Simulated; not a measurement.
# BSiHO (triplet): PBE-QIDH, RPA-PBE over a scan of the distance O2–Si3, cc-pVDZ

How well do these functionals follow the top wave-function level for BSiHO (triplet) over a scan of the distance O2–Si3?

Method: cc-pVDZ, all electrons in the functionals, frozen cores in the correlation of double hybrids and RPA; program: unnamed code, Gaussian basis.

To be run: PBE-QIDH, RPA-PBE, at 1.317 Å; 1.506 Å; 1.661 Å; 1.834 Å; 2.017 Å; 2.292 Å; 2.722 Å; 3.038 Å; 3.714 Å; 4.467 Å; 5.545 Å.

13 further runs of the same task are left out: 12 that didn't finish, 1 set aside as unsound or not needed.

### 1 The geometry

The geometry derives from a PBE0/def2-TZVP stationary point (not a proven minimum). One bond is set to the value named and the two fragments are kept rigid.

4 atoms, charge 0, spin multiplicity 3.

Atoms are counted from 1 here; the program's logs count them from 0.

Bond lengths: B1–O2 1.301 Å, B1–H4 1.196 Å, O2–Si3 1.661 Å. Angles: O2–B1–H4 128.4°, B1–O2–Si3 176.8°.

As a file:

```
B     0.0000   -0.2896    0.8567
O     0.0000   -0.1716   -0.4392
Si    0.0000   -0.1148   -2.0996
H     0.0000    0.5761    1.6821
```

No dispersion term is added.

The geometry shown and the zero of energy belong to the point 1.661 Å. The yardstick, UCCSDT(Q), and other wave-function levels (R restricted, U unrestricted, valence and pair active spaces) come from earlier runs.

### 2 PBE-QIDH, 1.317 Å

The input, in.yaml:

```yaml
crystal:
  periodic: [false, false, false]
  atoms:
    - {symbol: B, position_ang: [0.000005, -0.131266, 1.668298]}
    - {symbol: O, position_ang: [0.000001, -0.013282, 0.372406]}
    - {symbol: Si, position_ang: [-0.000002, 0.031737, -0.943825]}
    - {symbol: H, position_ang: [-0.000003, 0.734441, 2.493761]}
basis:
  gaussian: {orbitals: cc-pVDZ}
magnetization: {spin_polarized: true, initial_magnetization: 2}
hamiltonian: {xc: {name: PBE-QIDH}}
correlation: {electrons: outside_noble_gas}
```

Command:

```sh
dft run in.yaml --threads 1 --pin off --events-out ev --progress --plain --max-ram 2393MiB
```

Output:

```text
Functional definition: PBE-QIDH
  name "PBE-QIDH"
  cite "Brémond, Sancho-García, Pérez-Jiménez & Adamo, J. Chem. Phys. 141, 031101 (2014) doi:10.1063/1.4890314"
  cite "Perdew, Burke & Ernzerhof, Phys. Rev. Lett. 77, 3865 (1996) doi:10.1103/PhysRevLett.77.3865"
  parameter a = 3^(-1/3)
  parameter c = 1/3
  exchange = (1 - a)*pbe_x + a*exact_x
  correlation = (1 - c)*pbe_c + c*(mp2_os + mp2_ss)
490 factors; integrals over basis functions are off by at most 9.7e-4 eV
mean field evaluation 1: about -10594.9512 eV, gradient 2.5e1 eV
mean field evaluation 2: about -10595.0330 eV, gradient 2.5e1 eV
mean field evaluation 4: about -10597.7059 eV, gradient 2.3e0 eV
mean field evaluation 8: about -10597.8168 eV, gradient 5.5e-1 eV
mean field evaluation 16: about -10597.8273 eV, gradient 2.7e-3 eV
mean field evaluation 32: about -10597.7382 eV, gradient 8.3e-1 eV
mean field -10597.82730372 eV, -389.4629699462 hartree, gradient 3.2e-6 eV, S^2 2.016573; 2 other end points of the search recorded, 0 dependent functions left out
7 core orbitals not correlated: weight in the atoms' cores, before any rotation towards them, 1.000 or more for the frozen orbitals, at most 0.000 for the correlated occupied ones
reference -10597.82731293 eV, -389.4629702846 hartree; 8, 6 occupied and 36, 38 virtual orbitals, 490 factors
second order -9.15208070 eV of doubles, -0.00000000 eV of singles
Total energy: -10600.87800649 eV, -389.5750812054 hartree
```

Wall time 7 s (1 thread of Intel Xeon at 2.50GHz, shared host).

From the report: ⟨S²⟩ of the determinant 2.017 (pure triplet: 2.00).

### 3 PBE-QIDH, 1.506 Å

The input, in.yaml:

```yaml
crystal:
  periodic: [false, false, false]
  atoms:
    - {symbol: B, position_ang: [0.000012, -0.288289, 0.817860]}
    - {symbol: O, position_ang: [-0.000018, -0.170305, -0.478032]}
    - {symbol: Si, position_ang: [0.000001, -0.118825, -1.983152]}
    - {symbol: H, position_ang: [0.000004, 0.577418, 1.643323]}
basis:
  gaussian: {orbitals: cc-pVDZ}
magnetization: {spin_polarized: true, initial_magnetization: 2}
hamiltonian: {xc: {name: PBE-QIDH}}
correlation: {electrons: outside_noble_gas}
```

Same command.

Output, cut to the lines that bear on the results:

```text
Functional definition: PBE-QIDH
  name "PBE-QIDH"
  cite "Brémond, Sancho-García, Pérez-Jiménez & Adamo, J. Chem. Phys. 141, 031101 (2014) doi:10.1063/1.4890314"
  cite "Perdew, Burke & Ernzerhof, Phys. Rev. Lett. 77, 3865 (1996) doi:10.1103/PhysRevLett.77.3865"
[...]
487 factors; integrals over basis functions are off by at most 8.9e-4 eV
[...]
mean field -10600.92008674 eV, -389.5766276261 hartree, gradient 5.3e-6 eV, S^2 2.017809; 2 other end points of the search recorded, 0 dependent functions left out
7 core orbitals not correlated: weight in the atoms' cores, before any rotation towards them, 1.000 or more for the frozen orbitals, at most 0.000 for the correlated occupied ones
reference -10600.92009616 eV, -389.5766279720 hartree; 8, 6 occupied and 36, 38 virtual orbitals, 487 factors
second order -9.33006368 eV of doubles, -0.00000000 eV of singles
Total energy: -10604.03011738 eV, -389.6909191441 hartree
```

It took 8.6 s on 1 thread of Intel Xeon at 2.50GHz, shared host.

From the report: ⟨S²⟩ of the determinant 2.018 (pure triplet: 2.00).

### 4 PBE-QIDH, 1.661 Å

The input, in.yaml:

```yaml
crystal:
  periodic: [false, false, false]
  atoms:
    - {symbol: B, position_ang: [0.000012, -0.289616, 0.856663]}
    - {symbol: O, position_ang: [-0.000018, -0.171632, -0.439229]}
    - {symbol: Si, position_ang: [0.000003, -0.114843, -2.099559]}
    - {symbol: H, position_ang: [0.000004, 0.576091, 1.682126]}
basis:
  gaussian: {orbitals: cc-pVDZ}
magnetization: {spin_polarized: true, initial_magnetization: 2}
hamiltonian: {xc: {name: PBE-QIDH}}
correlation: {electrons: outside_noble_gas}
```

The command is unchanged.

Output, cut to the lines that bear on the results:

```text
Functional definition: PBE-QIDH
  name "PBE-QIDH"
  cite "Brémond, Sancho-García, Pérez-Jiménez & Adamo, J. Chem. Phys. 141, 031101 (2014) doi:10.1063/1.4890314"
  cite "Perdew, Burke & Ernzerhof, Phys. Rev. Lett. 77, 3865 (1996) doi:10.1103/PhysRevLett.77.3865"
[...]
487 factors; integrals over basis functions are off by at most 9.0e-4 eV
[...]
mean field -10601.49079164 eV, -389.5976006441 hartree, gradient 3.9e-6 eV, S^2 2.019977; 2 other end points of the search recorded, 0 dependent functions left out
7 core orbitals not correlated: weight in the atoms' cores, before any rotation towards them, 1.000 or more for the frozen orbitals, at most 0.000 for the correlated occupied ones
reference -10601.49080111 eV, -389.5976009921 hartree; 8, 6 occupied and 36, 38 virtual orbitals, 487 factors
second order -9.53550425 eV of doubles, -0.00000000 eV of singles
Total energy: -10604.66930252 eV, -389.7144087647 hartree
```

Wall time 6.5 s (1 thread of Intel Xeon at 2.50GHz, shared host).

From the report: ⟨S²⟩ of the determinant 2.020 (pure triplet: 2.00).

### 5 PBE-QIDH, 1.834 Å

The input, in.yaml:

```yaml
crystal:
  periodic: [false, false, false]
  atoms:
    - {symbol: B, position_ang: [0.000011, -0.291092, 0.899812]}
    - {symbol: O, position_ang: [-0.000019, -0.173108, -0.396080]}
    - {symbol: Si, position_ang: [0.000004, -0.110415, -2.229008]}
    - {symbol: H, position_ang: [0.000003, 0.574615, 1.725275]}
basis:
  gaussian: {orbitals: cc-pVDZ}
magnetization: {spin_polarized: true, initial_magnetization: 2}
hamiltonian: {xc: {name: PBE-QIDH}}
correlation: {electrons: outside_noble_gas}
```

Launched as before.

Output, cut to the lines that bear on the results:

```text
Functional definition: PBE-QIDH
  name "PBE-QIDH"
  cite "Brémond, Sancho-García, Pérez-Jiménez & Adamo, J. Chem. Phys. 141, 031101 (2014) doi:10.1063/1.4890314"
  cite "Perdew, Burke & Ernzerhof, Phys. Rev. Lett. 77, 3865 (1996) doi:10.1103/PhysRevLett.77.3865"
[...]
488 factors; integrals over basis functions are off by at most 9.0e-4 eV
[...]
mean field -10601.27178276 eV, -389.5895522162 hartree, gradient 4.6e-6 eV, S^2 2.027304; 2 other end points of the search recorded, 0 dependent functions left out
7 core orbitals not correlated: weight in the atoms' cores, before any rotation towards them, 1.000 or more for the frozen orbitals, at most 0.000 for the correlated occupied ones
reference -10601.27179228 eV, -389.5895525663 hartree; 8, 6 occupied and 36, 38 virtual orbitals, 488 factors
second order -9.83011244 eV of doubles, -0.00000000 eV of singles
Total energy: -10604.54849643 eV, -389.7099692227 hartree
```

Run time: 7 s. Hardware: 1 thread of Intel Xeon at 2.50GHz, shared host.

From the report: ⟨S²⟩ of the determinant 2.027 (pure triplet: 2.00).

From 1.661 Å: +0.121 eV.

### 6 PBE-QIDH, 2.017 Å

The input, in.yaml:

```yaml
crystal:
  periodic: [false, false, false]
  atoms:
    - {symbol: B, position_ang: [0.000011, -0.292656, 0.945536]}
    - {symbol: O, position_ang: [-0.000019, -0.174672, -0.350356]}
    - {symbol: Si, position_ang: [0.000006, -0.105724, -2.366178]}
    - {symbol: H, position_ang: [0.000003, 0.573051, 1.770999]}
basis:
  gaussian: {orbitals: cc-pVDZ}
magnetization: {spin_polarized: true, initial_magnetization: 2}
hamiltonian: {xc: {name: PBE-QIDH}}
correlation: {electrons: outside_noble_gas}
```

Launched as before.

Output, cut to the lines that bear on the results:

```text
Functional definition: PBE-QIDH
  name "PBE-QIDH"
  cite "Brémond, Sancho-García, Pérez-Jiménez & Adamo, J. Chem. Phys. 141, 031101 (2014) doi:10.1063/1.4890314"
  cite "Perdew, Burke & Ernzerhof, Phys. Rev. Lett. 77, 3865 (1996) doi:10.1103/PhysRevLett.77.3865"
[...]
488 factors; integrals over basis functions are off by at most 9.0e-4 eV
[...]
mean field -10600.75498407 eV, -389.5705602149 hartree, gradient 3.7e-6 eV, S^2 2.067607; 4 other end points of the search recorded, 0 dependent functions left out
7 core orbitals not correlated: weight in the atoms' cores, before any rotation towards them, 1.000 or more for the frozen orbitals, at most 0.000 for the correlated occupied ones
reference -10600.75499377 eV, -389.5705605712 hartree; 8, 6 occupied and 36, 38 virtual orbitals, 488 factors
second order -10.30717700 eV of doubles, -0.00000000 eV of singles
Total energy: -10604.19071944 eV, -389.6968211607 hartree
```

It took 7.5 s on 1 thread of Intel Xeon at 2.50GHz, shared host.

From the report: ⟨S²⟩ of the determinant 2.068 (pure triplet: 2.00).

From 1.661 Å: +0.479 eV.

### 7 PBE-QIDH, 2.292 Å

The input, in.yaml:

```yaml
crystal:
  periodic: [false, false, false]
  atoms:
    - {symbol: B, position_ang: [0.000010, -0.295006, 1.014245]}
    - {symbol: O, position_ang: [-0.000020, -0.177022, -0.281647]}
    - {symbol: Si, position_ang: [0.000009, -0.098673, -2.572307]}
    - {symbol: H, position_ang: [0.000002, 0.570701, 1.839708]}
basis:
  gaussian: {orbitals: cc-pVDZ}
magnetization: {spin_polarized: true, initial_magnetization: 2}
hamiltonian: {xc: {name: PBE-QIDH}}
correlation: {electrons: outside_noble_gas}
```

Launched as before.

Output, cut to the lines that bear on the results:

```text
Functional definition: PBE-QIDH
  name "PBE-QIDH"
  cite "Brémond, Sancho-García, Pérez-Jiménez & Adamo, J. Chem. Phys. 141, 031101 (2014) doi:10.1063/1.4890314"
  cite "Perdew, Burke & Ernzerhof, Phys. Rev. Lett. 77, 3865 (1996) doi:10.1103/PhysRevLett.77.3865"
[...]
488 factors; integrals over basis functions are off by at most 9.0e-4 eV
[...]
mean field -10600.41636871 eV, -389.5581163298 hartree, gradient 7.8e-6 eV, S^2 2.039201; 7 other end points of the search recorded, 0 dependent functions left out
7 core orbitals not correlated: weight in the atoms' cores, before any rotation towards them, 1.000 or more for the frozen orbitals, at most 0.000 for the correlated occupied ones
reference -10600.41637839 eV, -389.5581166857 hartree; 8, 6 occupied and 36, 38 virtual orbitals, 488 factors
second order -10.53244188 eV of doubles, -0.00000000 eV of singles
Total energy: -10603.92719235 eV, -389.6871367190 hartree
```

Run time: 8 s. Hardware: 1 thread of Intel Xeon at 2.50GHz, shared host.

From the report: ⟨S²⟩ of the determinant 2.039 (pure triplet: 2.00).

From 1.661 Å: +0.742 eV.

### 8 PBE-QIDH, 2.722 Å

The input, in.yaml:

```yaml
crystal:
  periodic: [false, false, false]
  atoms:
    - {symbol: B, position_ang: [0.000008, -0.298681, 1.121683]}
    - {symbol: O, position_ang: [-0.000022, -0.180697, -0.174209]}
    - {symbol: Si, position_ang: [0.000013, -0.087649, -2.894619]}
    - {symbol: H, position_ang: [0.000000, 0.567026, 1.947146]}
basis:
  gaussian: {orbitals: cc-pVDZ}
magnetization: {spin_polarized: true, initial_magnetization: 2}
hamiltonian: {xc: {name: PBE-QIDH}}
correlation: {electrons: outside_noble_gas}
```

Launched as before.

Output, cut to the lines that bear on the results:

```text
Functional definition: PBE-QIDH
  name "PBE-QIDH"
  cite "Brémond, Sancho-García, Pérez-Jiménez & Adamo, J. Chem. Phys. 141, 031101 (2014) doi:10.1063/1.4890314"
  cite "Perdew, Burke & Ernzerhof, Phys. Rev. Lett. 77, 3865 (1996) doi:10.1103/PhysRevLett.77.3865"
[...]
487 factors; integrals over basis functions are off by at most 9.1e-4 eV
[...]
mean field -10600.24216694 eV, -389.5517145330 hartree, gradient 8.1e-6 eV, S^2 2.010874; 8 other end points of the search recorded, 0 dependent functions left out
7 core orbitals not correlated: weight in the atoms' cores, before any rotation towards them, 1.000 or more for the frozen orbitals, at most 0.000 for the correlated occupied ones
reference -10600.24217667 eV, -389.5517148904 hartree; 8, 6 occupied and 36, 38 virtual orbitals, 487 factors
second order -10.56037318 eV of doubles, -0.00000000 eV of singles
Total energy: -10603.76230106 eV, -389.6810770758 hartree
```

Wall time 13 s (1 thread of Intel Xeon at 2.50GHz, shared host).

From the report: ⟨S²⟩ of the determinant 2.011 (pure triplet: 2.00).

From 1.661 Å: +0.907 eV.

### 9 PBE-QIDH, 3.038 Å

The input, in.yaml:

```yaml
crystal:
  periodic: [false, false, false]
  atoms:
    - {symbol: B, position_ang: [0.000007, -0.301381, 1.200636]}
    - {symbol: O, position_ang: [-0.000023, -0.183397, -0.095256]}
    - {symbol: Si, position_ang: [0.000016, -0.079548, -3.131480]}
    - {symbol: H, position_ang: [-0.000001, 0.564326, 2.026099]}
basis:
  gaussian: {orbitals: cc-pVDZ}
magnetization: {spin_polarized: true, initial_magnetization: 2}
hamiltonian: {xc: {name: PBE-QIDH}}
correlation: {electrons: outside_noble_gas}
```

Launched as before.

Output, cut to the lines that bear on the results:

```text
Functional definition: PBE-QIDH
  name "PBE-QIDH"
  cite "Brémond, Sancho-García, Pérez-Jiménez & Adamo, J. Chem. Phys. 141, 031101 (2014) doi:10.1063/1.4890314"
  cite "Perdew, Burke & Ernzerhof, Phys. Rev. Lett. 77, 3865 (1996) doi:10.1103/PhysRevLett.77.3865"
[...]
487 factors; integrals over basis functions are off by at most 9.1e-4 eV
[...]
mean field -10600.15141162 eV, -389.5483793362 hartree, gradient 4.8e-6 eV, S^2 2.008505; 8 other end points of the search recorded, 0 dependent functions left out
7 core orbitals not correlated: weight in the atoms' cores, before any rotation towards them, 1.000 or more for the frozen orbitals, at most 0.000 for the correlated occupied ones
reference -10600.15142190 eV, -389.5483797141 hartree; 8, 6 occupied and 36, 38 virtual orbitals, 487 factors
second order -10.54920562 eV of doubles, -0.00000000 eV of singles
Total energy: -10603.66782377 eV, -389.6776050995 hartree
```

Run time: 15 s. Hardware: 1 thread of Intel Xeon at 2.50GHz, shared host.

From the report: ⟨S²⟩ of the determinant 2.009 (pure triplet: 2.00).

From 1.661 Å: +1.001 eV.

### 10 PBE-QIDH, 3.714 Å

The input, in.yaml:

```yaml
crystal:
  periodic: [false, false, false]
  atoms:
    - {symbol: B, position_ang: [0.000005, -0.307158, 1.369538]}
    - {symbol: O, position_ang: [-0.000025, -0.189174, 0.073646]}
    - {symbol: Si, position_ang: [0.000022, -0.062217, -3.638184]}
    - {symbol: H, position_ang: [-0.000003, 0.558549, 2.195001]}
basis:
  gaussian: {orbitals: cc-pVDZ}
magnetization: {spin_polarized: true, initial_magnetization: 2}
hamiltonian: {xc: {name: PBE-QIDH}}
correlation: {electrons: outside_noble_gas}
```

Launched as before.

Output, cut to the lines that bear on the results:

```text
Functional definition: PBE-QIDH
  name "PBE-QIDH"
  cite "Brémond, Sancho-García, Pérez-Jiménez & Adamo, J. Chem. Phys. 141, 031101 (2014) doi:10.1063/1.4890314"
  cite "Perdew, Burke & Ernzerhof, Phys. Rev. Lett. 77, 3865 (1996) doi:10.1103/PhysRevLett.77.3865"
[...]
487 factors; integrals over basis functions are off by at most 9.1e-4 eV
[...]
mean field -10600.02684456 eV, -389.5438015813 hartree, gradient 5.6e-6 eV, S^2 2.007587; 6 other end points of the search recorded, 0 dependent functions left out
7 core orbitals not correlated: weight in the atoms' cores, before any rotation towards them, 1.000 or more for the frozen orbitals, at most 0.000 for the correlated occupied ones
reference -10600.02685584 eV, -389.5438019960 hartree; 8, 6 occupied and 36, 38 virtual orbitals, 487 factors
second order -10.53423140 eV of doubles, -0.00000000 eV of singles
Total energy: -10603.53826631 eV, -389.6728439506 hartree
```

Wall time 14 s (1 thread of Intel Xeon at 2.50GHz, shared host).

From the report: ⟨S²⟩ of the determinant 2.008 (pure triplet: 2.00).

From 1.661 Å: +1.131 eV.

### 11 PBE-QIDH, 4.467 Å

The input, in.yaml:

```yaml
crystal:
  periodic: [false, false, false]
  atoms:
    - {symbol: B, position_ang: [0.000003, -0.313593, 1.557678]}
    - {symbol: O, position_ang: [-0.000027, -0.195609, 0.261786]}
    - {symbol: Si, position_ang: [0.000029, -0.042912, -4.202604]}
    - {symbol: H, position_ang: [-0.000005, 0.552114, 2.383141]}
basis:
  gaussian: {orbitals: cc-pVDZ}
magnetization: {spin_polarized: true, initial_magnetization: 2}
hamiltonian: {xc: {name: PBE-QIDH}}
correlation: {electrons: outside_noble_gas}
```

Launched as before.

Output, cut to the lines that bear on the results:

```text
Functional definition: PBE-QIDH
  name "PBE-QIDH"
  cite "Brémond, Sancho-García, Pérez-Jiménez & Adamo, J. Chem. Phys. 141, 031101 (2014) doi:10.1063/1.4890314"
  cite "Perdew, Burke & Ernzerhof, Phys. Rev. Lett. 77, 3865 (1996) doi:10.1103/PhysRevLett.77.3865"
[...]
487 factors; integrals over basis functions are off by at most 9.1e-4 eV
[...]
mean field -10599.96407580 eV, -389.5414948718 hartree, gradient 9.5e-8 eV, S^2 2.007447; 6 other end points of the search recorded, 0 dependent functions left out
7 core orbitals not correlated: weight in the atoms' cores, before any rotation towards them, 1.000 or more for the frozen orbitals, at most 0.000 for the correlated occupied ones
reference -10599.96408786 eV, -389.5414953152 hartree; 8, 6 occupied and 36, 38 virtual orbitals, 487 factors
second order -10.53163653 eV of doubles, -0.00000000 eV of singles
Total energy: -10603.47463337 eV, -389.6705054831 hartree
```

It took 16 s on 1 thread of Intel Xeon at 2.50GHz, shared host.

From the report: ⟨S²⟩ of the determinant 2.007 (pure triplet: 2.00).

From 1.661 Å: +1.195 eV.

### 12 PBE-QIDH, 5.545 Å

The input, in.yaml:

```yaml
crystal:
  periodic: [false, false, false]
  atoms:
    - {symbol: B, position_ang: [-0.000001, -0.322806, 1.827020]}
    - {symbol: O, position_ang: [-0.000031, -0.204822, 0.531128]}
    - {symbol: Si, position_ang: [0.000040, -0.015274, -5.010631]}
    - {symbol: H, position_ang: [-0.000009, 0.542901, 2.652483]}
basis:
  gaussian: {orbitals: cc-pVDZ}
magnetization: {spin_polarized: true, initial_magnetization: 2}
hamiltonian: {xc: {name: PBE-QIDH}}
correlation: {electrons: outside_noble_gas}
```

Same command.

Output, cut to the lines that bear on the results:

```text
Functional definition: PBE-QIDH
  name "PBE-QIDH"
  cite "Brémond, Sancho-García, Pérez-Jiménez & Adamo, J. Chem. Phys. 141, 031101 (2014) doi:10.1063/1.4890314"
  cite "Perdew, Burke & Ernzerhof, Phys. Rev. Lett. 77, 3865 (1996) doi:10.1103/PhysRevLett.77.3865"
[...]
487 factors; integrals over basis functions are off by at most 9.1e-4 eV
[...]
mean field -10599.93528274 eV, -389.5404367467 hartree, gradient 3.9e-8 eV, S^2 2.007447; 6 other end points of the search recorded, 0 dependent functions left out
7 core orbitals not correlated: weight in the atoms' cores, before any rotation towards them, 1.000 or more for the frozen orbitals, at most 0.000 for the correlated occupied ones
reference -10599.93529567 eV, -389.5404372215 hartree; 8, 6 occupied and 36, 38 virtual orbitals, 487 factors
second order -10.53643851 eV of doubles, -0.00000000 eV of singles
Total energy: -10603.44744184 eV, -389.6695062127 hartree
```

Run time: 15 s. Hardware: 1 thread of Intel Xeon at 2.50GHz, shared host.

From the report: ⟨S²⟩ of the determinant 2.007 (pure triplet: 2.00).

From 1.661 Å: +1.222 eV.

### 13 RPA-PBE, 1.317 Å

The input, in.yaml:

```yaml
crystal:
  periodic: [false, false, false]
  atoms:
    - {symbol: B, position_ang: [0.000005, -0.131266, 1.668298]}
    - {symbol: O, position_ang: [0.000001, -0.013282, 0.372406]}
    - {symbol: Si, position_ang: [-0.000002, 0.031737, -0.943825]}
    - {symbol: H, position_ang: [-0.000003, 0.734441, 2.493761]}
basis:
  gaussian: {orbitals: cc-pVDZ}
magnetization: {spin_polarized: true, initial_magnetization: 2}
hamiltonian: {xc: {name: PBE}}
correlation: {method: rpa, electrons: outside_noble_gas}
```

The command is unchanged.

Output, cut to the lines that bear on the results:

```text
Functional definition: PBE
  name "PBE"
  cite "Perdew, Burke & Ernzerhof, Phys. Rev. Lett. 77, 3865 (1996) doi:10.1103/PhysRevLett.77.3865"
  parent pbe
[...]
490 factors; integrals over basis functions are off by at most 9.7e-4 eV
[...]
mean field -10603.90395976 eV, -389.6862829370 hartree, gradient 4.8e-6 eV, S^2 2.009391; 7 other end points of the search recorded, 0 dependent functions left out
7 core orbitals not correlated: weight in the atoms' cores, before any rotation towards them, 0.999 or more for the frozen orbitals, at most 0.000 for the correlated occupied ones
reference -10580.87352935 eV, -388.8399302299 hartree; 8, 6 occupied and 36, 38 virtual orbitals, 490 factors
Total energy: -10595.01665860 eV, -389.3596806434 hartree
```

Run time: 11 s. Hardware: 1 thread of Intel Xeon at 2.50GHz, shared host.

From the report: ⟨S²⟩ of the determinant 2.009 (pure triplet: 2.00).

(Part 1 of 2 ends here.)
